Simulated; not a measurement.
# K2S: computed property card

K2S:
```yaml
crystal:
  lattice:
    - [0.00000, 3.70313, 3.70313]
    - [3.70313, 0.00000, 3.70313]
    - [3.70313, 3.70313, 0.00000]
  atoms:
    - { symbol: K, position: [0.25000, 0.25000, 0.25000] }
    - { symbol: K, position: [0.75000, 0.75000, 0.75000] }
    - { symbol: S, position: [0.00000, 0.00000, 0.00000] }
```

Space group Fm-3m (No. 225), anti-fluorite; conventional cell a = b = c = 7.4063 Å, α = β = γ = 90.00°.

Method: DFT-r²SCAN with PAW potentials. Structure relaxed to zero pressure with the same functional. Other levels are named where they apply.

**Cell and energy**

Volume per atom: 33.85 Å³
Density: 1.80 g/cm³
Formation energy from the elements (no fitted shifts): -1.26 eV/atom

**Electronic structure**

Band gap: 2.75 eV (indirect)
Valence-band maximum: at X
Conduction-band minimum: at Γ
Smallest direct gap on the standard path: 2.95 eV
Electron effective mass: 0.37 mₑ (isotropic)
HSE06 gap on the r²SCAN cell: 3.31 eV

**Mechanics**

- Bulk modulus (Birch–Murnaghan fit): 20.2 GPa
- Pressure derivative B′: 4.4
- Elastic constants (relaxed ions, GPa): C11 = 35.2, C12 = 12.7, C44 = 9.0
- Mechanical stability: stable (all eigenvalues of C positive)
- Hill bulk and shear moduli: 20.2 and 9.8 GPa
- Young's modulus: 25.4 GPa
- Poisson's ratio: 0.29
- Debye temperature from the elastic constants: 240 K

**Dielectric response**

- Electronic dielectric constant ε∞ (DFPT) = 2.91
- Static dielectric constant ε0 (ions relaxed, cell fixed) = 5.69
- Born charges (a third of the trace) = K +0.97, S -1.93 e

**Phonons**

Highest zone-centre frequency (without LO–TO term): 169 cm^-1
Zone-centre stability: no imaginary mode at Γ

**Charges**

- Bader charges: K +0.78, S -1.56 e

Measured values beside these (the calculation is for a static lattice, so differences also hold thermal and zero-point effects unless the basis says static lattice):

```tsv
quantity	measured	r²SCAN	basis and source
a (Å)	7.391	7.406	temperature not stated; as given in Syrotyuk, Shved, Condensed Matter Physics (2015), arXiv:1510.06546
ΔH_f (eV/atom)	-1.31	-1.26	room temperature; 298 K; as given in Yubo Zhang, Daniil A. Kitchaev, Julia Yang et al., npj Computational Materials (2018), doi:10.1038/s41524-018-0065-z
```

The r²SCAN relaxation kept the symmetry of its start. The references are the lowest solids computed at this level, not always the standard phases.

Potentials: the later of the program's two PAW sets.
